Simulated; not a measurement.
Question: BAs (zinc blende, F-43m) is relaxed with the unnamed program at the r²SCAN level (PAW). What lattice parameters of the conventional cell result?

Answer: a = 4.784 Å.

Question: Is it a metal or does it have a gap at this level?

Answer: A gap of 1.37 eV, indirect.

Measured, for comparison: gap (eV) 1.82 [indirect, absorption edge; room temperature; sources disagree; as given in Joon Sang Kang, Man Li, Huan Wu et al., Applied Physics Letters (2019), arXiv:1911.11281] against 1.37; a (Å) 4.777 [room temperature; as given in M J Lucero, T M Henderson, G E Scuseria, Journal of Physics Condensed Matter (2012), arXiv:1111.4515] against 4.784. The calculation is for a static lattice.

The r²SCAN relaxation kept the symmetry of its start; phonons on a q-mesh show no instability. Spin–orbit coupling is left out wherever it is not named.

Potentials: the later of the program's two PAW sets.
